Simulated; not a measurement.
**CH₅ (doublet): one geometry, many settings at distance H1–H2 along a hydrogen transfer = 0.778 Å**

What do other methods and options give for CH₅ (doublet) at this geometry, and how long do they take?

Computed with an electronic-structure code, Gaussian basis. Level: the settings change from run to run.

8 further runs of the same task are left out: 1 for a mislabelled method, 5 that didn't finish, 2 set aside as unsound or not needed.

### Step 1. The system

The geometry derives from fragments relaxed apart (PBE0/def2-TZVP) and kept rigid, so it is no stationary point. A hydrogen atom is moved between rigid fragments.

6 atoms, charge 0, spin multiplicity 2.

Atoms are counted from 1 here; the program's logs count them from 0.

Bond lengths: H1–H2 0.778 Å, H2–C3 1.289 Å, C3–H4 1.080 Å, C3–H5 1.080 Å, C3–H6 1.080 Å. Angles: H1–H2–C3 180.0°, H2–C3–H4 90.0°, H2–C3–H5 90.0°, H2–C3–H6 90.0°, H4–C3–H5 120.0°, H4–C3–H6 120.0°, H5–C3–H6 120.0°.

### Step 2. BCCD(T) on UHF/6-31G

File in.yaml:

```yaml
crystal:
  periodic: [false, false, false]
  atoms:
    - {symbol: H, position_ang: [-1.868609, 0.000000, 0.000000]}
    - {symbol: H, position_ang: [-1.090609, 0.000000, 0.000000]}
    - {symbol: C, position_ang: [0.198391, 0.000000, 0.000000]}
    - {symbol: H, position_ang: [0.198391, -1.080023, 0.000000]}
    - {symbol: H, position_ang: [0.198391, 0.540011, 0.935327]}
    - {symbol: H, position_ang: [0.198391, 0.540012, -0.935327]}
basis:
  gaussian: {orbitals: 6-31G}
magnetization: {spin_polarized: true, initial_magnetization: 1}
correlation: {method: bccd_t, electrons: valence}
output: {forces: true}
```

Command:

```console
$ dft run in.yaml --threads 1 --pin off --events-out ev --progress --plain --max-ram 2393MiB
```

The log of the run, cut to the lines that bear on the results:

```text
Functional definition: HF
  name "HF"
  cite "Fock, Z. Phys. 61, 126 (1930) doi:10.1007/BF01340294"
  parent pbe
[...]
287 factors; integrals over basis functions are off by at most 7.9e-4 eV
[...]
mean field -1105.18465963 eV, -40.6147871204 hartree, gradient 4.6e-6 eV, S^2 0.781173; 1 other end points of the search recorded, 0 dependent functions left out
1 core orbitals not correlated: weight in the atoms' cores, before any rotation towards them, 1.000 or more for the frozen orbitals, at most 0.000 for the correlated occupied ones
reference -1105.18465963 eV, -40.6147871204 hartree; 5, 4 occupied and 13, 14 virtual orbitals, 287 factors
second order -2.70721794 eV of doubles, -0.00000000 eV of singles
cycle   1  -3.14074280 eV  change   -4.3e-1 eV  update   4.9e-2
[...]
cycle  10  -3.36316302 eV  change    1.2e-6 eV  update   3.7e-6
perturbative correction -0.05105199 eV, -0.0018761261 hartree
[...]
Total energy: -1108.59887464 eV, -40.7402572078 hartree
Atom 0 at    -1.868609     0.000000     0.000000 Å, force    -2.813402     0.000000     0.000000 eV/Å
Atom 1 at    -1.090609     0.000000     0.000000 Å, force    -0.673651    -0.000000    -0.000000 eV/Å
Atom 2 at     0.198391     0.000000     0.000000 Å, force     0.839871    -0.000009     0.000000 eV/Å
Atom 3 at     0.198391    -1.080023     0.000000 Å, force     0.882394    -0.409997     0.000000 eV/Å
Atom 4 at     0.198391     0.540011     0.935327 Å, force     0.882394     0.205003     0.355079 eV/Å
Atom 5 at     0.198391     0.540012    -0.935327 Å, force     0.882394     0.205003    -0.355079 eV/Å
Dipole moment:     0.040772     0.000000     0.000000 e Å
```

It took 0.6 s on 1 thread of Arm Neoverse V1, shared host.

From the report: ⟨S²⟩ of the determinant 0.781 (pure doublet: 0.75); correlation -3.4142 eV; largest double amplitude 0.07.

### Step 3. NEVPT2(3,2)/6-31G

in.yaml: that of step 2 with these lines changed.

```diff
@@ -10,5 +10,5 @@
 basis:
-  gaussian: {orbitals: 6-31G}
-magnetization: {spin_polarized: true, initial_magnetization: 1}
-correlation: {method: bccd_t, electrons: valence}
-output: {forces: true}
+  gaussian: {orbitals: 6-31G, fitting: {mean_field: def2-universal-jkfit}}
+magnetization: {spin_polarized: false, initial_magnetization: 1}
+correlation: {method: sc_nevpt2, electrons: outside_noble_gas, active_space: {window: {electrons: 3, orbitals: 2}}}
+accuracy: high
```

The command is unchanged.

The log of the run:

```text
Functional definition: HF
  name "HF"
  cite "Fock, Z. Phys. 61, 126 (1930) doi:10.1007/BF01340294"
  parent pbe
  exchange = exact_x
  correlation = 0
165 factors; integrals over basis functions are off by at most 4.0e-2 eV
mean field evaluation 1: about -1104.3186 eV, gradient 1.4e1 eV
mean field evaluation 2: about -1104.8492 eV, gradient 4.8e0 eV
mean field evaluation 4: about -1104.9445 eV, gradient 3.1e-1 eV
mean field evaluation 8: about -1104.9476 eV, gradient 7.9e-8 eV
mean field -1104.94755206 eV, -40.6060735780 hartree, gradient 7.9e-8 eV, S^2 0.750000; 0 other end points of the search recorded, 0 dependent functions left out
reference -1104.94755206 eV, -40.6060735780 hartree; 6, 5 occupied and 13, 14 virtual orbitals, 165 factors
state -1104.94755206 eV, -40.6060735780 hartree
state -1104.94755206 eV, -40.6060735780 hartree; corrected -1107.86921385 eV, -40.7134426683 hartree
WARN: 1 active orbitals are nearly empty or full. The corrections depend on them more than the energy does, and are more stable in an active space without them
Total energy: -1107.86921385 eV, -40.7134426683 hartree
```

It took 0.09 s on 1 thread of Arm Neoverse V1, shared host.

From the report: 2 determinants; active occupations 2.00, 1.00. The report marks this result as in doubt.

### Step 4. CCSD(T) on ROHF/6-31G

in.yaml: that of step 3 with these lines changed.

```diff
@@ -10,5 +10,7 @@
 basis:
-  gaussian: {orbitals: 6-31G, fitting: {mean_field: def2-universal-jkfit}}
+  gaussian: {orbitals: 6-31G, point_charges: [{charge: -1.00, position_ang: [4.782, 0.816, 0.738]}]}
 magnetization: {spin_polarized: false, initial_magnetization: 1}
-correlation: {method: sc_nevpt2, electrons: outside_noble_gas, active_space: {window: {electrons: 3, orbitals: 2}}}
+correlation: {method: ccsd_t, electrons: valence}
 accuracy: high
+scf: {lower_state_search: off}
+output: {forces: true}
```

The command is unchanged.

The log of the run, cut to the lines that bear on the results:

```text
Functional definition: HF
  name "HF"
  cite "Fock, Z. Phys. 61, 126 (1930) doi:10.1007/BF01340294"
  parent pbe
[...]
466 factors; integrals over basis functions are off by at most 3.4e-9 eV
[...]
mean field -1104.94423006 eV, -40.6059514966 hartree, gradient 1.5e-8 eV, S^2 0.750000; 0 other end points of the search recorded, 0 dependent functions left out
1 core orbitals not correlated: weight in the atoms' cores, before any rotation towards them, 1.000 or more for the frozen orbitals, at most 0.000 for the correlated occupied ones
reference -1104.94423006 eV, -40.6059514966 hartree; 5, 4 occupied and 13, 14 virtual orbitals, 466 factors
second order -2.81558371 eV of doubles, -0.11191629 eV of singles
cycle   1  -3.36278029 eV  change   -4.3e-1 eV  update   5.2e-2
[...]
cycle  19  -3.59444386 eV  change  -1.5e-10 eV  update  3.6e-10
perturbative correction -0.05033112 eV, -0.0018496345 hartree
[...]
Total energy: -1108.58900503 eV, -40.7398945064 hartree
Atom 0 at    -1.868609     0.000000     0.000000 Å, force    -2.967654    -0.001080    -0.001059 eV/Å
Atom 1 at    -1.090609     0.000000     0.000000 Å, force    -0.547501    -0.008392    -0.007905 eV/Å
Atom 2 at     0.198391     0.000000     0.000000 Å, force     0.582217     0.014708     0.017354 eV/Å
Atom 3 at     0.198391    -1.080023     0.000000 Å, force     0.955816    -0.406914     0.001745 eV/Å
Atom 4 at     0.198391     0.540011     0.935327 Å, force     1.005329     0.193162     0.325583 eV/Å
Atom 5 at     0.198391     0.540012    -0.935327 Å, force     0.969600     0.203515    -0.340660 eV/Å
Dipole moment:     0.153080     0.011968     0.011237 e Å
Checks for a lower state left out: starts, cluster_reference, orbital_swaps, neighbouring_geometries, increment
```

It took 0.75 s on 1 thread of Arm Neoverse V1, shared host.

From the report: correlation -3.6448 eV; T1 0.024; largest double amplitude 0.07.

### Step 5. CCSDT(Q) on UHF/6-31G

in.yaml: that of step 4 with these lines changed.

```diff
@@ -10,7 +10,5 @@
 basis:
-  gaussian: {orbitals: 6-31G, point_charges: [{charge: -1.00, position_ang: [4.782, 0.816, 0.738]}]}
-magnetization: {spin_polarized: false, initial_magnetization: 1}
-correlation: {method: ccsd_t, electrons: valence}
+  gaussian: {orbitals: 6-31G}
+magnetization: {spin_polarized: true, initial_magnetization: 1}
+correlation: {method: ccsdt_q, electrons: outside_noble_gas, diis_vectors: 12}
 accuracy: high
-scf: {lower_state_search: off}
-output: {forces: true}
```

Launched as before.

The log of the run, cut to the lines that bear on the results:

```text
Functional definition: HF
  name "HF"
  cite "Fock, Z. Phys. 61, 126 (1930) doi:10.1007/BF01340294"
  parent pbe
[...]
466 factors; integrals over basis functions are off by at most 3.3e-9 eV
[...]
mean field -1105.18464621 eV, -40.6147866273 hartree, gradient 1.3e-8 eV, S^2 0.781173; 1 other end points of the search recorded, 0 dependent functions left out
1 core orbitals not correlated: weight in the atoms' cores, before any rotation towards them, 1.000 or more for the frozen orbitals, at most 0.000 for the correlated occupied ones
reference -1105.18464621 eV, -40.6147866273 hartree; 5, 4 occupied and 13, 14 virtual orbitals, 466 factors
second order -2.70727190 eV of doubles, -0.00000000 eV of singles
cycle   1  -3.13280808 eV  change   -4.3e-1 eV  update   5.2e-2
[...]
cycle  20  -3.42330216 eV  change   6.5e-10 eV  update  6.1e-10
perturbative correction -0.00276627 eV, -0.0001016585 hartree
Total energy: -1108.61071464 eV, -40.7406923197 hartree
```

Wall time 2.9 s (1 thread of Arm Neoverse V1, shared host).

From the report: ⟨S²⟩ of the determinant 0.781 (pure doublet: 0.75); correlation -3.4261 eV; T1 0.012; largest double amplitude 0.07.

### Step 6. All runs side by side

Where basis and cores are those of an earlier FCI/6-31G run (-1108.6107 eV), and the state is the same kind, the miss against it is given. † marks a result that the program doubts.

| level | correlated | functions | energy (eV) | from FCI (meV) | time |
| --- | --- | --- | --- | --- | --- |
| BCCD(T) on UHF/6-31G | valence | 19 | -1108.5989 | 11.8 | 0.6 s |
| NEVPT2(3,2)/6-31G † | outside noble gas | 19 | -1107.8692 | 741.5 | 0.09 s |
| CCSD(T) on ROHF/6-31G (beside a point charge) | valence | 19 | -1108.5890 |  | 0.75 s |
| CCSDT(Q) on UHF/6-31G | outside noble gas | 19 | -1108.6107 | 0.0 | 2.9 s |

### Step 7. Results

| quantity | value |
| --- | --- |
| runs | 4 |
| quickest | NEVPT2(3,2)/6-31G †, 0.09 s |
| slowest | CCSDT(Q) on UHF/6-31G, 2.9 s |

What this shows: Total energies in different bases, with other cores or another treatment of relativity can't be set against each other. CCSDT(Q) on UHF/6-31G took 32 times as long as NEVPT2(3,2)/6-31G †; the jobs differ in more than the method. Among the correlated runs with a miss given, it spans -0 to +741 meV.
